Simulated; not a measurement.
# C4H6: single points with varied inputs

How do the results and run time of C4H6 respond when the settings are drawn wide?

Program: an electronic-structure code, Gaussian basis. Level of theory: the settings change from run to run. These are calculated values, not measurements.

## 1. The molecule

An earlier PBE0-D4 in a triple-zeta def2 set relaxation fixed the geometry.

SMILES `CC1=CC1`, 10 atoms, charge 0, spin multiplicity 1.

Atoms are counted from 1 here; the program's logs count them from 0.

Bond lengths: C1–C2 1.466 Å, C1–H5 1.091 Å, C1–H6 1.094 Å, C1–H7 1.094 Å, C2–C3 1.289 Å, C2–C4 1.499 Å, C3–C4 1.499 Å, C3–H8 1.077 Å, C4–H9 1.092 Å, C4–H10 1.092 Å. Angles: C2–C1–H5 111.7°, C2–C1–H6 110.4°, C2–C1–H7 110.4°, H5–C1–H6 108.8°, H5–C1–H7 108.8°, H6–C1–H7 106.8°, C1–C2–C3 152.0°, C1–C2–C4 143.5°, C3–C2–C4 64.5°, C2–C3–C4 64.5°, C2–C3–H8 150.2°, C4–C3–H8 145.3°, C2–C4–C3 50.9°, C2–C4–H9 119.7°, C2–C4–H10 119.7°, C3–C4–H9 119.8°, C3–C4–H10 119.8°, H9–C4–H10 113.4°.

## 2. B3LYP/def2-TZVPP

Options: atoms shaken by 0.08 Å, a grid of angular degree 11, D3(BJ) with three-body dispersion, the search for lower states set to off.

in.yaml

```yaml
crystal:
  periodic: [false, false, false]
  atoms:
    - {symbol: C, position_ang: [-1.128730, 0.834812, -0.545160]}
    - {symbol: C, position_ang: [-0.024267, -0.234971, -0.221661]}
    - {symbol: C, position_ang: [0.365138, -1.467815, 0.148786]}
    - {symbol: C, position_ang: [1.240142, -0.091294, 0.754011]}
    - {symbol: H, position_ang: [-1.668289, 0.242842, -1.155785]}
    - {symbol: H, position_ang: [-1.627541, 1.382115, 0.091335]}
    - {symbol: H, position_ang: [-0.482290, 1.504163, -1.362870]}
    - {symbol: H, position_ang: [0.330432, -2.455069, 0.092197]}
    - {symbol: H, position_ang: [0.856436, 0.084467, 1.865121]}
    - {symbol: H, position_ang: [1.980363, 0.103541, 0.344780]}
basis:
  gaussian: {orbitals: def2-TZVPP, final_grid: {core_spheres: 5, valence_spheres: 4, degree: 11}}
hamiltonian: {xc: {name: B3LYP}, dispersion: d3bjatm}
scf: {lower_state_search: off}
```

On the command line:

```sh
$ dft run in.yaml --threads 2 --pin off --events-out ev --progress --plain --max-ram 4352MiB
```

The log of the run:

```text
Functional definition: B3LYP
  name "B3LYP"
  cite "Stephens, Devlin, Chabalowski & Frisch, J. Phys. Chem. 98, 11623 (1994) doi:10.1021/j100096a001"
  cite "Becke, Phys. Rev. A 38, 3098 (1988) doi:10.1103/PhysRevA.38.3098"
  cite "Lee, Yang & Parr, Phys. Rev. B 37, 785 (1988) doi:10.1103/PhysRevB.37.785"
  cite "Vosko, Wilk & Nusair, Can. J. Phys. 58, 1200 (1980) doi:10.1139/p80-159"
  parameter a0 = 0.2
  parameter ax = 0.72
  parameter ac = 0.81
  exchange = (1 - a0 - ax)*slater_x + ax*b88_x + a0*exact_x
  correlation = (1 - ac)*vwn_rpa_c + ac*lyp_c
these checks for a lower state are left out or cut short: stability, starts, cluster_reference, orbital_swaps, neighbouring_geometries, increment
1074 factors; their error is unknown
mean field evaluation 1: about -4232.3210 eV, gradient 6.2e1 eV
mean field evaluation 2: about -4229.4032 eV, gradient 6.8e1 eV
mean field evaluation 4: about -4241.3454 eV, gradient 8.6e0 eV
mean field evaluation 8: about -4241.5261 eV, gradient 1.5e0 eV
mean field evaluation 16: about -4241.5192 eV, gradient 2.6e-3 eV
mean field -4241.51916282 eV, -155.8729542289 hartree, gradient 3.8e-6 eV, S^2 0.000000; 0 other end points of the search recorded, 0 dependent functions left out
reference -4241.51933240 eV, -155.8729604605 hartree; 15, 15 occupied and 193, 193 virtual orbitals, 1074 factors
Total energy: -4241.79521227 eV, -155.8830988590 hartree
Checks for a lower state left out: stability, starts, cluster_reference, orbital_swaps, neighbouring_geometries, increment
```

It took 0.55 s on 2 threads of AMD EPYC 9R45, shared host; peak memory 0.3 GiB.

## 3. PBE0/STO-3G

This run has D3(BJ) dispersion.

in.yaml

```yaml
crystal:
  periodic: [false, false, false]
  atoms:
    - {symbol: C, position_ang: [-1.043830, 0.759101, -0.695712]}
    - {symbol: C, position_ang: [-0.069312, -0.136878, -0.064982]}
    - {symbol: C, position_ang: [0.402586, -1.309867, 0.185664]}
    - {symbol: C, position_ang: [1.150678, -0.168680, 0.805415]}
    - {symbol: H, position_ang: [-1.788574, 0.204682, -1.269256]}
    - {symbol: H, position_ang: [-1.557490, 1.357567, 0.062629]}
    - {symbol: H, position_ang: [-0.537769, 1.462890, -1.363301]}
    - {symbol: H, position_ang: [0.354824, -2.379458, 0.072295]}
    - {symbol: H, position_ang: [1.055974, 0.024664, 1.876043]}
    - {symbol: H, position_ang: [2.115814, 0.134779, 0.394303]}
basis:
  gaussian: {orbitals: STO-3G}
hamiltonian: {xc: {name: PBE0}, dispersion: d3bj}
output: {forces: true}
```

Same command.

The log of the run, cut to the lines that bear on the results:

```text
Functional definition: PBE0
  name "PBE0"
  cite "Adamo & Barone, J. Chem. Phys. 110, 6158 (1999) doi:10.1063/1.478522"
  cite "Perdew, Burke & Ernzerhof, Phys. Rev. Lett. 77, 3865 (1996) doi:10.1103/PhysRevLett.77.3865"
  parent pbe
[...]
359 factors; integrals over basis functions are off by at most 3.3e-5 eV
[...]
mean field -4186.95606462 eV, -153.8677973541 hartree, gradient 5.2e-5 eV, S^2 0.000000; 0 other end points of the search recorded, 0 dependent functions left out
[...]
reference -4186.95608244 eV, -153.8677980088 hartree; 15, 15 occupied and 11, 11 virtual orbitals, 359 factors
Total energy: -4187.09378772 eV, -153.8728585847 hartree
Atom 0 at    -1.043830     0.759101    -0.695712 Å, force    -0.537875     0.591631    -0.340808 eV/Å
Atom 1 at    -0.069312    -0.136878    -0.064982 Å, force    -0.162441     0.592822    -0.071405 eV/Å
Atom 2 at     0.402586    -1.309867     0.185664 Å, force     0.384290    -1.050664     0.196396 eV/Å
Atom 3 at     1.150678    -0.168680     0.805415 Å, force     0.295085     0.040036     0.214140 eV/Å
Atom 4 at    -1.788574     0.204682    -1.269256 Å, force    -0.201960    -0.155036    -0.155900 eV/Å
Atom 5 at    -1.557490     1.357567     0.062629 Å, force    -0.180861     0.127474     0.204076 eV/Å
Atom 6 at    -0.537769     1.462890    -1.363301 Å, force     0.124689     0.159038    -0.223094 eV/Å
Atom 7 at     0.354824    -2.379458     0.072295 Å, force    -0.030968    -0.472728    -0.057445 eV/Å
Atom 8 at     1.055974     0.024664     1.876043 Å, force     0.024476     0.070824     0.298973 eV/Å
Atom 9 at     2.115814     0.134779     0.394303 Å, force     0.285563     0.096604    -0.064932 eV/Å
Dipole moment:    -0.133029     0.038522    -0.092302 e Å
```

Run time: 0.25 s. Hardware: 2 threads of AMD EPYC 9R45, shared host.

Largest force 1.136 eV/Å, dipole 0.80 D.

## 4. r2SCAN50/cc-pVTZ

Options: atoms shaken by 0.15 Å, D3(BJ) with three-body dispersion, the search for lower states set to light.

in.yaml

```yaml
crystal:
  periodic: [false, false, false]
  atoms:
    - {symbol: C, position_ang: [-0.803044, 0.773493, -0.755772]}
    - {symbol: C, position_ang: [-0.225172, -0.201639, -0.156824]}
    - {symbol: C, position_ang: [0.466503, -1.428143, 0.243912]}
    - {symbol: C, position_ang: [1.165381, -0.247163, 1.016632]}
    - {symbol: H, position_ang: [-1.828822, 0.222673, -1.395677]}
    - {symbol: H, position_ang: [-1.700411, 1.680076, 0.293102]}
    - {symbol: H, position_ang: [-0.574802, 1.519766, -1.437877]}
    - {symbol: H, position_ang: [0.167085, -2.077554, 0.264316]}
    - {symbol: H, position_ang: [0.882022, 0.175735, 1.687547]}
    - {symbol: H, position_ang: [2.343807, 0.076392, 0.408989]}
basis:
  gaussian: {orbitals: cc-pVTZ}
hamiltonian: {xc: {name: r2SCAN50}, dispersion: d3bjatm}
scf: {lower_state_search: light}
```

Launched as before.

The log of the run, cut to the lines that bear on the results:

```text
Functional definition: r2SCAN50
  name "r2SCAN50"
  cite "Bursch, Neugebauer, Ehlert & Grimme, J. Chem. Phys. 156, 134105 (2022) doi:10.1063/5.0086040"
  cite "Furness, Kaplan, Ning, Perdew & Sun, J. Phys. Chem. Lett. 11, 8208 (2020) doi:10.1021/acs.jpclett.0c02405"
  cite "Furness, Kaplan, Ning, Perdew & Sun, J. Phys. Chem. Lett. 11, 9248 (2020) doi:10.1021/acs.jpclett.0c03077"
  parent r2scan
[...]
1128 factors; their error is unknown
[...]
mean field -4227.63201984 eV, -155.3626111372 hartree, gradient 8.1e-5 eV, S^2 0.000000; 0 other end points of the search recorded, 0 dependent functions left out
reference -4227.63202632 eV, -155.3626113754 hartree; 15, 15 occupied and 189, 189 virtual orbitals, 1128 factors
Total energy: -4227.69510794 eV, -155.3649295822 hartree
```

It took 1.4 s on 2 threads of AMD EPYC 9R45, shared host; peak memory 0.32 GiB.

## 5. SVWN5/6-31G*

in.yaml

```yaml
crystal:
  periodic: [false, false, false]
  atoms:
    - {symbol: C, position_ang: [-1.043830, 0.759101, -0.695712]}
    - {symbol: C, position_ang: [-0.069312, -0.136878, -0.064982]}
    - {symbol: C, position_ang: [0.402586, -1.309867, 0.185664]}
    - {symbol: C, position_ang: [1.150678, -0.168680, 0.805415]}
    - {symbol: H, position_ang: [-1.788574, 0.204682, -1.269256]}
    - {symbol: H, position_ang: [-1.557490, 1.357567, 0.062629]}
    - {symbol: H, position_ang: [-0.537769, 1.462890, -1.363301]}
    - {symbol: H, position_ang: [0.354824, -2.379458, 0.072295]}
    - {symbol: H, position_ang: [1.055974, 0.024664, 1.876043]}
    - {symbol: H, position_ang: [2.115814, 0.134779, 0.394303]}
basis:
  gaussian: {orbitals: "6-31G*"}
hamiltonian: {xc: {name: SVWN5}}
output: {forces: true}
```

Same command.

The log of the run, cut to the lines that bear on the results:

```text
Functional definition: SVWN5
  name "SVWN5"
  cite "Dirac, Proc. Camb. Phil. Soc. 26, 376 (1930) doi:10.1017/S0305004100016108"
  cite "Slater, Phys. Rev. 81, 385 (1951) doi:10.1103/PhysRev.81.385"
  cite "Vosko, Wilk & Nusair, Can. J. Phys. 58, 1200 (1980) doi:10.1139/p80-159"
[...]
924 factors; their error is unknown
[...]
mean field -4203.32104778 eV, -154.4691993926 hartree, gradient 1.7e-5 eV, S^2 0.000000; 0 other end points of the search recorded, 0 dependent functions left out
[...]
reference -4203.32106729 eV, -154.4692001097 hartree; 15, 15 occupied and 57, 57 virtual orbitals, 924 factors
Total energy: -4203.32106729 eV, -154.4692001097 hartree
Atom 0 at    -1.043830     0.759101    -0.695712 Å, force     0.421551    -0.408868     0.271449 eV/Å
Atom 1 at    -0.069312    -0.136878    -0.064982 Å, force    -0.506200     0.822492    -0.300506 eV/Å
Atom 2 at     0.402586    -1.309867     0.185664 Å, force     0.315787    -0.321752     0.201581 eV/Å
Atom 3 at     1.150678    -0.168680     0.805415 Å, force    -0.265691    -0.186850    -0.203884 eV/Å
Atom 4 at    -1.788574     0.204682    -1.269256 Å, force    -0.310586    -0.196421    -0.236678 eV/Å
Atom 5 at    -1.557490     1.357567     0.062629 Å, force    -0.211534     0.260295     0.275463 eV/Å
Atom 6 at    -0.537769     1.462890    -1.363301 Å, force     0.172747     0.300000    -0.261826 eV/Å
Atom 7 at     0.354824    -2.379458     0.072295 Å, force    -0.022876    -0.508882    -0.054267 eV/Å
Atom 8 at     1.055974     0.024664     1.876043 Å, force    -0.011995     0.098139     0.455027 eV/Å
Atom 9 at     2.115814     0.134779     0.394303 Å, force     0.418797     0.141848    -0.146360 eV/Å
Dipole moment:    -0.157233     0.049647    -0.108790 e Å
```

It took 0.25 s on 2 threads of AMD EPYC 9R45, shared host.

Largest force 1.011 eV/Å, dipole 0.95 D.

## 6. PBE/aug-cc-pVDZ

in.yaml: that of step 5 with these lines changed.

```diff
@@ -14,4 +14,4 @@
 basis:
-  gaussian: {orbitals: "6-31G*"}
-hamiltonian: {xc: {name: SVWN5}}
+  gaussian: {orbitals: aug-cc-pVDZ}
+hamiltonian: {xc: {name: PBE}}
 output: {forces: true}
```

The command is unchanged.

The log of the run, cut to the lines that bear on the results:

```text
Functional definition: PBE
  name "PBE"
  cite "Perdew, Burke & Ernzerhof, Phys. Rev. Lett. 77, 3865 (1996) doi:10.1103/PhysRevLett.77.3865"
  parent pbe
[...]
1308 factors; their error is unknown
[...]
mean field -4237.94864071 eV, -155.7417399613 hartree, gradient 3.5e-5 eV, S^2 0.000000; 0 other end points of the search recorded, 0 dependent functions left out
[...]
reference -4237.94874284 eV, -155.7417437145 hartree; 15, 15 occupied and 131, 131 virtual orbitals, 1308 factors
Total energy: -4237.94874284 eV, -155.7417437145 hartree
Atom 0 at    -1.043830     0.759101    -0.695712 Å, force     0.065671    -0.079863     0.041242 eV/Å
Atom 1 at    -0.069312    -0.136878    -0.064982 Å, force    -0.693939     1.110102    -0.413520 eV/Å
Atom 2 at     0.402586    -1.309867     0.185664 Å, force     0.287111    -1.240205     0.112992 eV/Å
Atom 3 at     1.150678    -0.168680     0.805415 Å, force     0.288836     0.173625     0.219539 eV/Å
Atom 4 at    -1.788574     0.204682    -1.269256 Å, force    -0.331789    -0.241425    -0.255164 eV/Å
Atom 5 at    -1.557490     1.357567     0.062629 Å, force    -0.222175     0.269911     0.313595 eV/Å
Atom 6 at    -0.537769     1.462890    -1.363301 Å, force     0.204571     0.313998    -0.283059 eV/Å
Atom 7 at     0.354824    -2.379458     0.072295 Å, force    -0.019122    -0.540505    -0.053915 eV/Å
Atom 8 at     1.055974     0.024664     1.876043 Å, force    -0.025834     0.093152     0.489005 eV/Å
Atom 9 at     2.115814     0.134779     0.394303 Å, force     0.446672     0.141210    -0.170716 eV/Å
Dipole moment:    -0.156547     0.048235    -0.108399 e Å
```

Wall time 0.85 s (2 threads of AMD EPYC 9R45, shared host).

Largest force 1.373 eV/Å, dipole 0.94 D.

(Part 1 of 2 ends here.)
